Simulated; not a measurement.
**C₂H₄ClNO: single points with varied inputs**

Aim: run C₂H₄ClNO under a spread of inputs, and see what each costs and gives.

Computed with an electronic-structure code, Gaussian basis. Level: the settings change from run to run.

## Step 1: The molecule

An earlier PBE0-D4 in a triple-zeta def2 set relaxation fixed the geometry.

SMILES `NC(=O)CCl`, 9 atoms, charge 0, spin multiplicity 1.

Atoms are counted from 1 here; the program's logs count them from 0.

Bond lengths: N1–C2 1.343 Å, N1–H6 1.005 Å, N1–H7 1.004 Å, C2–O3 1.212 Å, C2–C4 1.519 Å, C4–Cl5 1.781 Å, C4–H8 1.089 Å, C4–H9 1.088 Å. Angles: C2–N1–H6 118.4°, C2–N1–H7 121.2°, H6–N1–H7 120.4°, N1–C2–O3 124.7°, N1–C2–C4 117.6°, O3–C2–C4 117.7°, C2–C4–Cl5 116.6°, C2–C4–H8 107.9°, C2–C4–H9 107.9°, Cl5–C4–H8 107.8°, Cl5–C4–H9 107.8°, H8–C4–H9 108.7°.

## Step 2: r2SCAN0/def2-mTZVPP

This run has multiplicity 3, the search for lower states set to light.

The input, in.yaml:

```yaml
crystal:
  periodic: [false, false, false]
  atoms:
    - {symbol: N, position_ang: [-0.098821, 1.127375, 0.754327]}
    - {symbol: C, position_ang: [0.407616, -0.096011, 0.530692]}
    - {symbol: O, position_ang: [1.189715, -0.662695, 1.263125]}
    - {symbol: C, position_ang: [-0.032712, -0.821188, -0.729051]}
    - {symbol: Cl, position_ang: [-1.174003, 0.043571, -1.787537]}
    - {symbol: H, position_ang: [0.184834, 1.617629, 1.584214]}
    - {symbol: H, position_ang: [-0.744317, 1.548842, 0.110429]}
    - {symbol: H, position_ang: [-0.501237, -1.757057, -0.429797]}
    - {symbol: H, position_ang: [0.857324, -1.046765, -1.313599]}
basis:
  gaussian: {orbitals: def2-mTZVPP}
magnetization: {spin_polarized: true, initial_magnetization: 2}
hamiltonian: {xc: {name: r2SCAN0}}
scf: {lower_state_search: light}
output: {forces: true}
```

On the command line:

```sh
dft run in.yaml --threads 2 --pin off --events-out ev --progress --plain --max-ram 4352MiB
```

Output, shortened:

```text
Functional definition: r2SCAN0
  name "r2SCAN0"
  cite "Bursch, Neugebauer, Ehlert & Grimme, J. Chem. Phys. 156, 134105 (2022) doi:10.1063/5.0086040"
  cite "Furness, Kaplan, Ning, Perdew & Sun, J. Phys. Chem. Lett. 11, 8208 (2020) doi:10.1021/acs.jpclett.0c02405"
  cite "Furness, Kaplan, Ning, Perdew & Sun, J. Phys. Chem. Lett. 11, 9248 (2020) doi:10.1021/acs.jpclett.0c03077"
  parent r2scan
[...]
1176 factors; their error is unknown
[...]
mean field -18191.66391283 eV, -668.5313180438 hartree, gradient 1.3e-6 eV, S^2 2.010829; 2 other end points of the search recorded, 0 dependent functions left out
[...]
reference -18191.66391982 eV, -668.5313183009 hartree; 25, 23 occupied and 108, 110 virtual orbitals, 1176 factors
Total energy: -18191.66391982 eV, -668.5313183009 hartree
Atom 0 at    -0.098821     1.127375     0.754327 Å, force    -0.470458     2.781890     1.572768 eV/Å
Atom 1 at     0.407616    -0.096011     0.530692 Å, force    -5.567687     2.205706    -6.739773 eV/Å
Atom 2 at     1.189715    -0.662695     1.263125 Å, force     5.259537    -3.749344     4.965348 eV/Å
Atom 3 at    -0.032712    -0.821188    -0.729051 Å, force     0.838251    -0.700766     0.732925 eV/Å
Atom 4 at    -1.174003     0.043571    -1.787537 Å, force     0.248504     0.037278     0.406922 eV/Å
Atom 5 at     0.184834     1.617629     1.584214 Å, force    -0.274784     0.049648    -0.379483 eV/Å
Atom 6 at    -0.744317     1.548842     0.110429 Å, force     0.269891    -0.221878     0.225328 eV/Å
Atom 7 at    -0.501237    -1.757057    -0.429797 Å, force    -0.208803    -0.227106    -0.363512 eV/Å
Atom 8 at     0.857324    -1.046765    -1.313599 Å, force    -0.094451    -0.175428    -0.420523 eV/Å
Dipole moment:    -0.043079     0.114617     0.030353 e Å
```

It took 29 s on 2 threads of Arm Neoverse V1, shared host; peak memory 0.62 GiB.

Largest force 9.016 eV/Å, dipole 0.61 D, ⟨S²⟩ 2.011.

## Step 3: B97/def2-mTZVP

This run has the search for lower states set to light.

in.yaml: that of step 2 with these lines changed.

```diff
@@ -13,6 +13,4 @@
 basis:
-  gaussian: {orbitals: def2-mTZVPP}
-magnetization: {spin_polarized: true, initial_magnetization: 2}
-hamiltonian: {xc: {name: r2SCAN0}}
+  gaussian: {orbitals: def2-mTZVP}
+hamiltonian: {xc: {name: B97}}
 scf: {lower_state_search: light}
-output: {forces: true}
```

Launched as before.

Output, shortened:

```text
Functional definition: B97
  name "B97"
  cite "Becke, J. Chem. Phys. 107, 8554 (1997) doi:10.1063/1.475007"
[...]
      + integral(e_c_pw_opposite_spin*poly(b97_u_opposite, cos0, cos1, cos2))
1063 factors; their error is unknown
[...]
mean field -18197.88683174 eV, -668.7600060959 hartree, gradient 4.3e-5 eV, S^2 0.000000; 0 other end points of the search recorded, 0 dependent functions left out
reference -18197.88685268 eV, -668.7600068652 hartree; 24, 24 occupied and 91, 91 virtual orbitals, 1063 factors
Total energy: -18197.88685268 eV, -668.7600068652 hartree
```

It took 4.3 s on 2 threads of Arm Neoverse V1, shared host.

## Step 4: rPW86-PBE/6-31G*

Options: D3(BJ) dispersion, relativity set to none, high accuracy.

in.yaml: that of step 3 with these lines changed.

```diff
@@ -13,4 +13,5 @@
 basis:
-  gaussian: {orbitals: def2-mTZVP}
-hamiltonian: {xc: {name: B97}}
-scf: {lower_state_search: light}
+  gaussian: {orbitals: "6-31G*"}
+hamiltonian: {xc: {name: rPW86-PBE}, dispersion: d3bj, pseudopotentials: {relativity: none}}
+accuracy: high
+output: {forces: true}
```

Same command.

Output, shortened:

```text
Functional definition: rPW86-PBE
  name "rPW86-PBE"
  cite "Murray, Lee & Langreth, J. Chem. Theory Comput. 5, 2754 (2009) doi:10.1021/ct900365q"
  cite "Perdew, Burke & Ernzerhof, Phys. Rev. Lett. 77, 3865 (1996) doi:10.1103/PhysRevLett.77.3865"
  parent pbe
[...]
1960 factors; integrals over basis functions are off by at most 4.1e-9 eV
[...]
mean field -18220.50053880 eV, -669.5910445019 hartree, gradient 6.2e-8 eV, S^2 0.000000; 0 other end points of the search recorded, 0 dependent functions left out
[...]
reference -18220.50054810 eV, -669.5910448438 hartree; 24, 24 occupied and 63, 63 virtual orbitals, 1960 factors
Total energy: -18220.69317827 eV, -669.5981238721 hartree
Atom 0 at    -0.098821     1.127375     0.754327 Å, force    -0.244352     0.479662     0.020413 eV/Å
Atom 1 at     0.407616    -0.096011     0.530692 Å, force    -0.517167     0.179547    -0.646016 eV/Å
Atom 2 at     1.189715    -0.662695     1.263125 Å, force     1.245215    -0.940287     1.135552 eV/Å
Atom 3 at    -0.032712    -0.821188    -0.729051 Å, force     0.247866    -0.308566     0.136133 eV/Å
Atom 4 at    -1.174003     0.043571    -1.787537 Å, force    -0.653706     0.408023    -0.676510 eV/Å
Atom 5 at     0.184834     1.617629     1.584214 Å, force     0.111653     0.264079     0.385155 eV/Å
Atom 6 at    -0.744317     1.548842     0.110429 Å, force    -0.332104     0.314365    -0.253635 eV/Å
Atom 7 at    -0.501237    -1.757057    -0.429797 Å, force    -0.094232    -0.285636     0.056826 eV/Å
Atom 8 at     0.857324    -1.046765    -1.313599 Å, force     0.236827    -0.111186    -0.157919 eV/Å
Dipole moment:    -0.211234     0.330698    -0.049240 e Å
```

It took 11 s on 2 threads of Arm Neoverse V1, shared host.

Largest force 1.930 eV/Å, dipole 1.90 D.

## Step 5: wB97X-V/def2-TZVPP

Set apart from the defaults: unrestricted orbitals.

in.yaml: that of step 4 with these lines changed.

```diff
@@ -13,5 +13,5 @@
 basis:
-  gaussian: {orbitals: "6-31G*"}
-hamiltonian: {xc: {name: rPW86-PBE}, dispersion: d3bj, pseudopotentials: {relativity: none}}
-accuracy: high
+  gaussian: {orbitals: def2-TZVPP}
+magnetization: {spin_polarized: true, initial_magnetization: 0}
+hamiltonian: {xc: {name: wB97X-V}}
 output: {forces: true}
```

The command is unchanged.

Output, shortened:

```text
Functional definition: wB97X-V
  name "wB97X-V"
  cite "Mardirossian & Head-Gordon, Phys. Chem. Chem. Phys. 16, 9904 (2014) doi:10.1039/C3CP54374A"
  cite "Becke, J. Chem. Phys. 107, 8554 (1997) doi:10.1063/1.475007"
  cite "Vydrov & Van Voorhis, J. Chem. Phys. 133, 244103 (2010) doi:10.1063/1.3521275"
[...]
      + integral(e_c_pw_opposite_spin*poly(b97_u_opposite, cos0, cos1)) + vv10(b, c)
1212 factors; their error is unknown
258 factors; integrals over basis functions are off by at most 2.2e-5 eV
[...]
mean field -18198.53279843 eV, -668.7837449337 hartree, gradient 7.9e-5 eV, S^2 0.000000; 0 other end points of the search recorded, 0 dependent functions left out
[...]
reference -18198.53279681 eV, -668.7837448742 hartree; 24, 24 occupied and 198, 198 virtual orbitals, 1212 factors
Total energy: -18198.53279681 eV, -668.7837448742 hartree
Atom 0 at    -0.098821     1.127375     0.754327 Å, force    -0.105100     0.268208     0.057234 eV/Å
Atom 1 at     0.407616    -0.096011     0.530692 Å, force    -0.023594    -0.085786    -0.104599 eV/Å
Atom 2 at     1.189715    -0.662695     1.263125 Å, force     0.162855    -0.090836     0.173796 eV/Å
Atom 3 at    -0.032712    -0.821188    -0.729051 Å, force    -0.036644    -0.148541    -0.174228 eV/Å
Atom 4 at    -1.174003     0.043571    -1.787537 Å, force    -0.013769     0.019882    -0.004835 eV/Å
Atom 5 at     0.184834     1.617629     1.584214 Å, force     0.007482     0.017572     0.026779 eV/Å
Atom 6 at    -0.744317     1.548842     0.110429 Å, force    -0.002638     0.023771     0.013350 eV/Å
Atom 7 at    -0.501237    -1.757057    -0.429797 Å, force     0.006698    -0.002058     0.005781 eV/Å
Atom 8 at     0.857324    -1.046765    -1.313599 Å, force     0.004710    -0.002212     0.006722 eV/Å
Dipole moment:    -0.280848     0.343860    -0.145377 e Å
```

It took 23 s on 2 threads of Arm Neoverse V1, shared host; peak memory 0.87 GiB.

Largest force 0.294 eV/Å, dipole 2.24 D, ⟨S²⟩ 0.000.

## Step 6: B2GP-PLYP/cc-pVTZ

Set apart from the defaults: high accuracy.

in.yaml: that of step 5 with these lines changed.

```diff
@@ -13,5 +13,5 @@
 basis:
-  gaussian: {orbitals: def2-TZVPP}
-magnetization: {spin_polarized: true, initial_magnetization: 0}
-hamiltonian: {xc: {name: wB97X-V}}
+  gaussian: {orbitals: cc-pVTZ}
+hamiltonian: {xc: {name: B2GP-PLYP}}
+accuracy: high
 output: {forces: true}
```

The command is unchanged.

Output, shortened:

```text
Functional definition: B2GP-PLYP
  name "B2GP-PLYP"
  cite "Karton, Tarnopolsky, Lamère, Schatz & Martin, J. Phys. Chem. A 112, 12868 (2008) doi:10.1021/jp801805p"
  cite "Becke, Phys. Rev. A 38, 3098 (1988) doi:10.1103/PhysRevA.38.3098"
  cite "Lee, Yang & Parr, Phys. Rev. B 37, 785 (1988) doi:10.1103/PhysRevB.37.785"
[...]
3737 factors; integrals over basis functions are off by at most 4.8e-9 eV
[...]
mean field -18181.12564420 eV, -668.1440438147 hartree, gradient 6.6e-8 eV, S^2 0.000000; 0 other end points of the search recorded, 0 dependent functions left out
9 core orbitals not correlated: weight in the atoms' cores, before any rotation towards them, 1.000 or more for the frozen orbitals, at most 0.000 for the correlated occupied ones
reference -18181.12566276 eV, -668.1440444968 hartree; 15, 15 occupied and 186, 186 virtual orbitals, 3737 factors
second order -29.91681600 eV of doubles, -0.00000000 eV of singles
[...]
Total energy: -18191.89571652 eV, -668.5398366723 hartree
Atom 0 at    -0.098821     1.127375     0.754327 Å, force    -0.152508     0.300573     0.011074 eV/Å
Atom 1 at     0.407616    -0.096011     0.530692 Å, force    -0.098185     0.008744    -0.142191 eV/Å
Atom 2 at     1.189715    -0.662695     1.263125 Å, force     0.201635    -0.143022     0.190611 eV/Å
Atom 3 at    -0.032712    -0.821188    -0.729051 Å, force     0.204992    -0.357509     0.030121 eV/Å
Atom 4 at    -1.174003     0.043571    -1.787537 Å, force    -0.161529     0.117296    -0.153615 eV/Å
Atom 5 at     0.184834     1.617629     1.584214 Å, force    -0.035054    -0.067959    -0.107432 eV/Å
Atom 6 at    -0.744317     1.548842     0.110429 Å, force     0.110861    -0.055108     0.122509 eV/Å
Atom 7 at    -0.501237    -1.757057    -0.429797 Å, force     0.083389     0.159925    -0.052626 eV/Å
Atom 8 at     0.857324    -1.046765    -1.313599 Å, force    -0.153602     0.037060     0.101548 eV/Å
Dipole moment:    -0.260748     0.341311    -0.116669 e Å
```

Wall time 77 s (2 threads of Arm Neoverse V1, shared host); peak memory 1.3 GiB.

Largest force 0.413 eV/Å, dipole 2.14 D.

## Step 7: RPBE/def2-mTZVPP


The input, in.yaml:

```yaml
crystal:
  periodic: [false, false, false]
  atoms:
    - {symbol: N, position_ang: [0.108256, 1.014732, 1.006369]}
    - {symbol: C, position_ang: [0.675478, 0.118836, 0.449285]}
    - {symbol: O, position_ang: [1.285564, -0.974737, 1.126774]}
    - {symbol: C, position_ang: [0.004652, -0.827161, -0.691279]}
    - {symbol: Cl, position_ang: [-1.181995, -0.112624, -2.112513]}
    - {symbol: H, position_ang: [0.362182, 1.620111, 1.670535]}
    - {symbol: H, position_ang: [-0.459910, 1.435456, 0.194164]}
    - {symbol: H, position_ang: [-0.645632, -1.797182, -0.434932]}
    - {symbol: H, position_ang: [1.117960, -0.962815, -1.444802]}
basis:
  gaussian: {orbitals: def2-mTZVPP}
hamiltonian: {xc: {name: RPBE}}
accuracy: high
output: {forces: true}
```

Launched as before.

Output, shortened:

```text
Functional definition: RPBE
  name "RPBE"
  cite "Hammer, Hansen & Nørskov, Phys. Rev. B 59, 7413 (1999) doi:10.1103/PhysRevB.59.7413"
  cite "Perdew, Burke & Ernzerhof, Phys. Rev. Lett. 77, 3865 (1996) doi:10.1103/PhysRevLett.77.3865"
[...]
2757 factors; integrals over basis functions are off by at most 6.0e-9 eV
[...]
mean field -18196.16865540 eV, -668.6968642800 hartree, gradient 5.5e-8 eV, S^2 0.000000; 0 other end points of the search recorded, 0 dependent functions left out
[...]
reference -18196.16865828 eV, -668.6968643858 hartree; 24, 24 occupied and 109, 109 virtual orbitals, 2757 factors
Total energy: -18196.16865828 eV, -668.6968643858 hartree
Atom 0 at     0.108256     1.014732     1.006369 Å, force    -6.923425     6.728969    -2.794954 eV/Å
Atom 1 at     0.675478     0.118836     0.449285 Å, force     4.071319   -17.090258    -0.361597 eV/Å
Atom 2 at     1.285564    -0.974737     1.126774 Å, force    -0.654381     5.037104    -2.487761 eV/Å
Atom 3 at     0.004652    -0.827161    -0.691279 Å, force     3.120441     0.103329    -2.995187 eV/Å
Atom 4 at    -1.181995    -0.112624    -2.112513 Å, force     0.330555     0.314183     0.804184 eV/Å
Atom 5 at     0.362182     1.620111     1.670535 Å, force     1.629296     2.646836     3.723272 eV/Å
Atom 6 at    -0.459910     1.435456     0.194164 Å, force     0.058202     0.461725     1.764889 eV/Å
Atom 7 at    -0.645632    -1.797182    -0.434932 Å, force     1.963900     2.218024     0.061313 eV/Å
Atom 8 at     1.117960    -0.962815    -1.444802 Å, force    -3.595907    -0.419912     2.285842 eV/Å
Dipole moment:    -0.107082     0.724931     0.298113 e Å
```

It took 9.5 s on 2 threads of Arm Neoverse V1, shared host.

Largest force 17.572 eV/Å, dipole 3.80 D.

## Step 8: r2SCANh/def2-TZVPD

Set apart from the defaults: a grid of angular degree 23, the search for lower states set to off.

The input, in.yaml:

```yaml
crystal:
  periodic: [false, false, false]
  atoms:
    - {symbol: N, position_ang: [-0.098821, 1.127375, 0.754327]}
    - {symbol: C, position_ang: [0.407616, -0.096011, 0.530692]}
    - {symbol: O, position_ang: [1.189715, -0.662695, 1.263125]}
    - {symbol: C, position_ang: [-0.032712, -0.821188, -0.729051]}
    - {symbol: Cl, position_ang: [-1.174003, 0.043571, -1.787537]}
    - {symbol: H, position_ang: [0.184834, 1.617629, 1.584214]}
    - {symbol: H, position_ang: [-0.744317, 1.548842, 0.110429]}
    - {symbol: H, position_ang: [-0.501237, -1.757057, -0.429797]}
    - {symbol: H, position_ang: [0.857324, -1.046765, -1.313599]}
basis:
  gaussian: {orbitals: def2-TZVPD, final_grid: {core_spheres: 8, valence_spheres: 7, degree: 23}}
hamiltonian: {xc: {name: r2SCANh}}
scf: {lower_state_search: off}
output: {forces: true}
```

The command is unchanged.

Output, shortened:

```text
Functional definition: r2SCANh
  name "r2SCANh"
  cite "Bursch, Neugebauer, Ehlert & Grimme, J. Chem. Phys. 156, 134105 (2022) doi:10.1063/5.0086040"
  cite "Furness, Kaplan, Ning, Perdew & Sun, J. Phys. Chem. Lett. 11, 8208 (2020) doi:10.1021/acs.jpclett.0c02405"
  cite "Furness, Kaplan, Ning, Perdew & Sun, J. Phys. Chem. Lett. 11, 9248 (2020) doi:10.1021/acs.jpclett.0c03077"
  parent r2scan
[...]
1195 factors; their error is unknown
[...]
mean field -18197.91281287 eV, -668.7609608846 hartree, gradient 6.7e-6 eV, S^2 0.000000; 0 other end points of the search recorded, 0 dependent functions left out
[...]
reference -18197.91283473 eV, -668.7609616879 hartree; 24, 24 occupied and 209, 209 virtual orbitals, 1195 factors
Total energy: -18197.91283473 eV, -668.7609616879 hartree
Atom 0 at    -0.098821     1.127375     0.754327 Å, force    -0.028179     0.077689     0.019432 eV/Å
Atom 1 at     0.407616    -0.096011     0.530692 Å, force    -0.061573     0.027015    -0.070331 eV/Å
Atom 2 at     1.189715    -0.662695     1.263125 Å, force     0.079255    -0.059242     0.072266 eV/Å
Atom 3 at    -0.032712    -0.821188    -0.729051 Å, force     0.123888    -0.154798     0.066563 eV/Å
Atom 4 at    -1.174003     0.043571    -1.787537 Å, force    -0.110589     0.076904    -0.107651 eV/Å
Atom 5 at     0.184834     1.617629     1.584214 Å, force    -0.009677    -0.013695    -0.024718 eV/Å
Atom 6 at    -0.744317     1.548842     0.110429 Å, force     0.021589     0.000343     0.031433 eV/Å
Atom 7 at    -0.501237    -1.757057    -0.429797 Å, force     0.026590     0.040283    -0.015195 eV/Å
Atom 8 at     0.857324    -1.046765    -1.313599 Å, force    -0.041304     0.005502     0.028200 eV/Å
Dipole moment:    -0.267038     0.343868    -0.124219 e Å
Checks for a lower state left out: stability, starts, cluster_reference, orbital_swaps, neighbouring_geometries, increment
```

Run time: 7 s. Hardware: 2 threads of Arm Neoverse V1, shared host; peak memory 0.6 GiB.

Largest force 0.209 eV/Å, dipole 2.17 D.

## Step 9: r2SCAN50/def2-mTZVP

Options: a grid of angular degree 47, D3(BJ) dispersion.

in.yaml: that of step 8 with these lines changed.

```diff
@@ -13,5 +13,3 @@
 basis:
-  gaussian: {orbitals: def2-TZVPD, final_grid: {core_spheres: 8, valence_spheres: 7, degree: 23}}
-hamiltonian: {xc: {name: r2SCANh}}
-scf: {lower_state_search: off}
-output: {forces: true}
+  gaussian: {orbitals: def2-mTZVP, final_grid: {core_spheres: 20, valence_spheres: 16, degree: 47}}
+hamiltonian: {xc: {name: r2SCAN50}, dispersion: d3bj}
```

The command is unchanged.

Output, shortened:

```text
Warning: the engine holds no damping parameters fitted to this dispersion correction and functional, so the run takes those fitted to r2scan50 beside the three-body term, which d3bj leaves out (hamiltonian.dispersion, under Limitations)
Functional definition: r2SCAN50
  name "r2SCAN50"
  cite "Bursch, Neugebauer, Ehlert & Grimme, J. Chem. Phys. 156, 134105 (2022) doi:10.1063/5.0086040"
  cite "Furness, Kaplan, Ning, Perdew & Sun, J. Phys. Chem. Lett. 11, 8208 (2020) doi:10.1021/acs.jpclett.0c02405"
  cite "Furness, Kaplan, Ning, Perdew & Sun, J. Phys. Chem. Lett. 11, 9248 (2020) doi:10.1021/acs.jpclett.0c03077"
  parent r2scan
[...]
1193 factors; their error is unknown
[...]
mean field -18195.84020504 eV, -668.6847939518 hartree, gradient 4.2e-5 eV, S^2 0.000000; 0 other end points of the search recorded, 0 dependent functions left out
reference -18195.84021042 eV, -668.6847941495 hartree; 24, 24 occupied and 91, 91 virtual orbitals, 1193 factors
Total energy: -18195.90533048 eV, -668.6871872676 hartree
```

Run time: 4.4 s. Hardware: 2 threads of Arm Neoverse V1, shared host.

## Step 10: The runs in one table

| level | charge | multiplicity | geometry | functions | energy (eV) | time |
| --- | --- | --- | --- | --- | --- | --- |
| r2SCAN0/def2-mTZVPP | 0 | 3 | relaxed | 133 | -18191.664 | 29 s |
| B97/def2-mTZVP | 0 | 1 | relaxed | 115 | -18197.887 | 4.3 s |
| rPW86-PBE/6-31G* | 0 | 1 | relaxed | 87 | -18220.693 | 11 s |
| wB97X-V/def2-TZVPP | 0 | 1 | relaxed | 222 | -18198.533 | 23 s |
| B2GP-PLYP/cc-pVTZ | 0 | 1 | relaxed | 210 | -18191.896 | 77 s |
| RPBE/def2-mTZVPP | 0 | 1 | shaken | 133 | -18196.169 | 9.5 s |
| r2SCANh/def2-TZVPD | 0 | 1 | relaxed | 233 | -18197.913 | 7 s |
| r2SCAN50/def2-mTZVP | 0 | 1 | relaxed | 115 | -18195.905 | 4.4 s |

## Step 11: Results

```
                                         quantity                    value
                                             runs                        8
                                         quickest    B97/def2-mTZVP, 4.3 s
                                          slowest  B2GP-PLYP/cc-pVTZ, 77 s
spread of total energies, same state and geometry                  28.8 eV
                  dipole, same state and geometry           1.90 to 2.24 D
```

Run time spans a factor of 18, from B97/def2-mTZVP to B2GP-PLYP/cc-pVTZ. The jobs differ in tasks and options as well as level. Total energies at one charge and spin differ by 29 eV between levels, so only differences within one level mean anything. At the PBE0-D4/def2-TZVP geometry and in the same state, runs without warnings or point charges leave forces up to 1.93 eV/Å (rPW86-PBE/6-31G*), against 17.6 eV/Å where the atoms were moved. At that geometry and state the dipole changes by 18 % between the lowest and highest value.
